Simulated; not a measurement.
# Si2NH6 radical: one molecule under many settings, part 2 of 2

Gaussian basis; the settings change from run to run.

**6. rPW86-PBE/def2-mTZVP**

Set apart from the defaults: charge +1, multiplicity 1, density fitting with cc-pVTZ-jkfit, D4 dispersion.

in.yaml reads:

```yaml
crystal:
  periodic: [false, false, false]
  atoms:
    - {symbol: Si, position_ang: [-1.200856, 0.925305, -0.948367]}
    - {symbol: N, position_ang: [0.196886, 0.625803, 0.025193]}
    - {symbol: Si, position_ang: [0.611744, -0.820464, 0.880208]}
    - {symbol: H, position_ang: [-1.616525, -0.372047, -1.554540]}
    - {symbol: H, position_ang: [-0.842900, 1.913407, -2.010927]}
    - {symbol: H, position_ang: [0.764121, 1.439256, 0.222199]}
    - {symbol: H, position_ang: [1.982631, -1.276549, 0.525392]}
    - {symbol: H, position_ang: [-0.378231, -1.853403, 0.488479]}
    - {symbol: H, position_ang: [0.571629, -0.627709, 2.355364]}
basis:
  gaussian: {orbitals: def2-mTZVP, fitting: {mean_field: cc-pVTZ-jkfit}}
total_charge: 1
hamiltonian: {xc: {name: rPW86-PBE}, dispersion: d4}
```

Run with:

```console
$ dft run in.yaml --threads 2 --pin off --events-out ev --progress --plain --max-ram 32768MiB --backend cpu
```

Standard output:

```text
Functional definition: rPW86-PBE
  name "rPW86-PBE"
  cite "Murray, Lee & Langreth, J. Chem. Theory Comput. 5, 2754 (2009) doi:10.1021/ct900365q"
  cite "Perdew, Burke & Ernzerhof, Phys. Rev. Lett. 77, 3865 (1996) doi:10.1103/PhysRevLett.77.3865"
  parent pbe
  exchange = rpw86_x
  correlation = pbe_c
501 factors; integrals over basis functions are off by at most 1.9e-1 eV
mean field evaluation 1: about -17333.4202 eV, gradient 1.0e2 eV
mean field evaluation 2: about -17231.4629 eV, gradient 1.8e2 eV
mean field evaluation 4: about -17352.3736 eV, gradient 2.7e1 eV
mean field evaluation 8: about -17355.2167 eV, gradient 1.6e-1 eV
mean field evaluation 16: about -17355.2165 eV, gradient 3.3e-5 eV
mean field -17355.21652383 eV, -637.7924434626 hartree, gradient 3.3e-5 eV, S^2 0.000000; 0 other end points of the search recorded, 0 dependent functions left out
reference -17355.21664139 eV, -637.7924477829 hartree; 20, 20 occupied and 61, 61 virtual orbitals, 501 factors
Total energy: -17355.39586698 eV, -637.7990342016 hartree
```

Wall time 3.2 s (2 threads, shared host).

**7. B3LYP5/cc-pVTZ**

Set apart from the defaults: restricted open-shell orbitals, the search for lower states set to light.

Edit in.yaml of step 6 so:

```diff
@@ -13,4 +13,5 @@
 basis:
-  gaussian: {orbitals: def2-mTZVP, fitting: {mean_field: cc-pVTZ-jkfit}}
-total_charge: 1
-hamiltonian: {xc: {name: rPW86-PBE}, dispersion: d4}
+  gaussian: {orbitals: cc-pVTZ}
+magnetization: {spin_polarized: false, initial_magnetization: 1}
+hamiltonian: {xc: {name: B3LYP5}}
+scf: {lower_state_search: light}
```

Same command.

Standard output:

```text
Functional definition: B3LYP5
  name "B3LYP5"
  cite "Stephens, Devlin, Chabalowski & Frisch, J. Phys. Chem. 98, 11623 (1994) doi:10.1021/j100096a001"
  cite "Becke, Phys. Rev. A 38, 3098 (1988) doi:10.1103/PhysRevA.38.3098"
  cite "Lee, Yang & Parr, Phys. Rev. B 37, 785 (1988) doi:10.1103/PhysRevB.37.785"
  cite "Vosko, Wilk & Nusair, Can. J. Phys. 58, 1200 (1980) doi:10.1139/p80-159"
  parameter a0 = 0.2
  parameter ax = 0.72
  parameter ac = 0.81
  exchange = (1 - a0 - ax)*slater_x + ax*b88_x + a0*exact_x
  correlation = (1 - ac)*vwn5_c + ac*lyp_c
1103 factors; their error is unknown
mean field evaluation 1: about -17333.7425 eV, gradient 6.1e1 eV
mean field evaluation 2: about -17308.3034 eV, gradient 1.0e2 eV
mean field evaluation 4: about -17340.8820 eV, gradient 4.1e0 eV
mean field evaluation 8: about -17340.9250 eV, gradient 5.2e-2 eV
mean field evaluation 16: about -17340.9655 eV, gradient 8.8e-6 eV
mean field -17340.96545713 eV, -637.2687264209 hartree, gradient 8.8e-6 eV, S^2 0.750000; 0 other end points of the search recorded, 0 dependent functions left out
reference -17340.96571957 eV, -637.2687360656 hartree; 21, 20 occupied and 161, 162 virtual orbitals, 1103 factors
Total energy: -17340.96571957 eV, -637.2687360656 hartree
```

Wall time 9.6 s (2 threads, shared host); peak memory 0.48 GiB.

**8. PBE/pcseg-2**

This run has D4 dispersion.

Edit in.yaml of step 7 so:

```diff
@@ -13,5 +13,4 @@
 basis:
-  gaussian: {orbitals: cc-pVTZ}
-magnetization: {spin_polarized: false, initial_magnetization: 1}
-hamiltonian: {xc: {name: B3LYP5}}
-scf: {lower_state_search: light}
+  gaussian: {orbitals: pcseg-2}
+magnetization: {spin_polarized: true, initial_magnetization: 1}
+hamiltonian: {xc: {name: PBE}, dispersion: d4}
```

The command is unchanged.

Standard output:

```text
Functional definition: PBE
  name "PBE"
  cite "Perdew, Burke & Ernzerhof, Phys. Rev. Lett. 77, 3865 (1996) doi:10.1103/PhysRevLett.77.3865"
  parent pbe
  parameter kappa = 0.804
  parameter beta = 0.06672455060314922
  exchange = pbe_x(kappa = kappa, mu = beta*pi^2/3)
  correlation = pbe_c(beta = beta)
980 factors; their error is unknown
mean field evaluation 1: about -17323.2696 eV, gradient 5.2e1 eV
mean field evaluation 2: about -17267.0283 eV, gradient 1.0e2 eV
mean field evaluation 4: about -17333.7755 eV, gradient 4.9e0 eV
mean field evaluation 8: about -17333.8621 eV, gradient 1.7e-1 eV
mean field evaluation 16: about -17333.8622 eV, gradient 3.0e-5 eV
mean field -17333.86222066 eV, -637.0076872955 hartree, gradient 1.2e-5 eV, S^2 0.751811; 0 other end points of the search recorded, 0 dependent functions left out
reference -17333.86228084 eV, -637.0076895069 hartree; 21, 20 occupied and 161, 162 virtual orbitals, 980 factors
Total energy: -17334.05185217 eV, -637.0146561250 hartree
```

It took 7.5 s on 2 threads, shared host.

⟨S²⟩ 0.752.

**9. B2GP-PLYP/def2-mTZVP**

This run has multiplicity 4.

Edit in.yaml of step 8 so:

```diff
@@ -13,4 +13,5 @@
 basis:
-  gaussian: {orbitals: pcseg-2}
-magnetization: {spin_polarized: true, initial_magnetization: 1}
-hamiltonian: {xc: {name: PBE}, dispersion: d4}
+  gaussian: {orbitals: def2-mTZVP}
+magnetization: {spin_polarized: true, initial_magnetization: 3}
+hamiltonian: {xc: {name: B2GP-PLYP}}
+output: {forces: true}
```

The command is unchanged.

Standard output:

```text
Functional definition: B2GP-PLYP
  name "B2GP-PLYP"
  cite "Karton, Tarnopolsky, Lamère, Schatz & Martin, J. Phys. Chem. A 112, 12868 (2008) doi:10.1021/jp801805p"
  cite "Becke, Phys. Rev. A 38, 3098 (1988) doi:10.1103/PhysRevA.38.3098"
  cite "Lee, Yang & Parr, Phys. Rev. B 37, 785 (1988) doi:10.1103/PhysRevB.37.785"
  parameter a = 0.65
  parameter c = 0.36
  exchange = (1 - a)*b88_x + a*exact_x
  correlation = (1 - c)*lyp_c + c*(mp2_os + mp2_ss)
737 factors; integrals over basis functions are off by at most 1.0e-3 eV
mean field evaluation 1: about -17316.2143 eV, gradient 2.9e1 eV
mean field evaluation 2: about -17316.2141 eV, gradient 2.9e1 eV
mean field evaluation 4: about -17320.8591 eV, gradient 3.0e0 eV
mean field evaluation 8: about -17321.3091 eV, gradient 4.9e-1 eV
mean field evaluation 16: about -17321.3272 eV, gradient 1.6e-3 eV
mean field -17321.32722052 eV, -636.5470345368 hartree, gradient 7.5e-6 eV, S^2 3.758644; 0 other end points of the search recorded, 0 dependent functions left out
11 core orbitals not correlated: weight in the atoms' cores, before any rotation towards them, 1.000 or more for the frozen orbitals, at most 0.000 for the correlated occupied ones
reference -17321.32735039 eV, -636.5470393096 hartree; 11, 8 occupied and 59, 62 virtual orbitals, 737 factors
second order -9.61037400 eV of doubles, -0.00000000 eV of singles
the calculation of the forces begins
Total energy: -17324.78708503 eV, -636.6741822125 hartree
Atom 0 at    -1.200856     0.925305    -0.948367 Å, force    -3.832655     0.721982    -3.022773 eV/Å
Atom 1 at     0.196886     0.625803     0.025193 Å, force     1.449798     0.019371     1.014937 eV/Å
Atom 2 at     0.611744    -0.820464     0.880208 Å, force     0.867594    -3.257141     1.367291 eV/Å
Atom 3 at    -1.616525    -0.372047    -1.554540 Å, force     0.136303     0.233407     0.220262 eV/Å
Atom 4 at    -0.842900     1.913407    -2.010927 Å, force     0.143992    -0.209392     0.321772 eV/Å
Atom 5 at     0.764121     1.439256     0.222199 Å, force     1.326146     1.585177     0.370310 eV/Å
Atom 6 at     1.982631    -1.276549     0.525392 Å, force    -0.149507     0.265122    -0.074331 eV/Å
Atom 7 at    -0.378231    -1.853403     0.488479 Å, force     0.130757     0.284818     0.019696 eV/Å
Atom 8 at     0.571629    -0.627709     2.355364 Å, force    -0.072429     0.356656    -0.217163 eV/Å
Dipole moment:     0.085500    -0.007795     0.083982 e Å
```

Run time: 13 s. Hardware: 2 threads, shared host.

Largest force 4.934 eV/Å, dipole 0.58 D, ⟨S²⟩ 3.759.

**10. PBE-QIDH/6-31++G****

This run has multiplicity 4, coordinates scaled by 1.05.

in.yaml reads:

```yaml
crystal:
  periodic: [false, false, false]
  atoms:
    - {symbol: Si, position_ang: [-1.260899, 0.971571, -0.995785]}
    - {symbol: N, position_ang: [0.206731, 0.657094, 0.026453]}
    - {symbol: Si, position_ang: [0.642331, -0.861487, 0.924218]}
    - {symbol: H, position_ang: [-1.697351, -0.390650, -1.632267]}
    - {symbol: H, position_ang: [-0.885045, 2.009077, -2.111473]}
    - {symbol: H, position_ang: [0.802327, 1.511219, 0.233309]}
    - {symbol: H, position_ang: [2.081762, -1.340377, 0.551661]}
    - {symbol: H, position_ang: [-0.397143, -1.946073, 0.512903]}
    - {symbol: H, position_ang: [0.600210, -0.659095, 2.473132]}
basis:
  gaussian: {orbitals: "6-31++G**"}
magnetization: {spin_polarized: true, initial_magnetization: 3}
hamiltonian: {xc: {name: PBE-QIDH}}
```

The command is unchanged.

Standard output:

```text
Functional definition: PBE-QIDH
  name "PBE-QIDH"
  cite "Brémond, Sancho-García, Pérez-Jiménez & Adamo, J. Chem. Phys. 141, 031101 (2014) doi:10.1063/1.4890314"
  cite "Perdew, Burke & Ernzerhof, Phys. Rev. Lett. 77, 3865 (1996) doi:10.1103/PhysRevLett.77.3865"
  parameter a = 3^(-1/3)
  parameter c = 1/3
  exchange = (1 - a)*pbe_x + a*exact_x
  correlation = (1 - c)*pbe_c + c*(mp2_os + mp2_ss)
901 factors; integrals over basis functions are off by at most 1.8e-3 eV
mean field evaluation 1: about -17312.3916 eV, gradient 2.8e1 eV
mean field evaluation 2: about -17312.4440 eV, gradient 2.8e1 eV
mean field evaluation 4: about -17317.3831 eV, gradient 3.7e0 eV
mean field evaluation 8: about -17317.9791 eV, gradient 4.3e-1 eV
mean field evaluation 16: about -17317.9926 eV, gradient 2.4e-3 eV
mean field -17317.99263901 eV, -636.4244909266 hartree, gradient 5.4e-6 eV, S^2 3.758788; 0 other end points of the search recorded, 0 dependent functions left out
11 core orbitals not correlated: weight in the atoms' cores, before any rotation towards them, 1.000 or more for the frozen orbitals, at most 0.000 for the correlated occupied ones
reference -17317.99266483 eV, -636.4244918756 hartree; 11, 8 occupied and 79, 82 virtual orbitals, 901 factors
second order -10.28595606 eV of doubles, -0.00000000 eV of singles
Total energy: -17321.42131685 eV, -636.5504925133 hartree
```

Wall time 8.5 s (2 threads, shared host).

⟨S²⟩ 3.759.

**11. All runs side by side**

```csv
level,charge,multiplicity,geometry,functions,energy (eV),time
wB97X/aug-cc-pVDZ,0,4,"relaxed, point charge",131,-17336.292,39 s
BCCD(T)/def2-SVPD,1,1,scaled,116,-17299.321,49 s
wB97M-V/aug-pcseg-2,0,2,scaled,284,-17341.409,58 s
HSE06/6-31++G**,0,2,relaxed,101,-17332.810,23 s
rPW86-PBE/def2-mTZVP,1,1,relaxed,81,-17355.396,3.2 s
B3LYP5/cc-pVTZ,0,2,relaxed,182,-17340.966,9.6 s
PBE/pcseg-2,0,2,relaxed,182,-17334.052,7.5 s
B2GP-PLYP/def2-mTZVP,0,4,relaxed,81,-17324.787,13 s
PBE-QIDH/6-31++G**,0,4,scaled,101,-17321.421,8.5 s
```

**12. Results**

This closing draws on all 2 parts.

```
                                         quantity                        value
                                             runs                            9
                                         quickest  rPW86-PBE/def2-mTZVP, 3.2 s
                                          slowest    wB97M-V/aug-pcseg-2, 58 s
spread of total energies, same state and geometry                       8.2 eV
```

Run time spans a factor of 18, from rPW86-PBE/def2-mTZVP to wB97M-V/aug-pcseg-2. The jobs differ in tasks and options as well as level. At the PBE0-D4/def2-TZVP geometry and in the same state, runs without warnings or point charges leave forces up to 0.38 eV/Å (HSE06/6-31++G**), against 2.0 eV/Å where the atoms were moved.
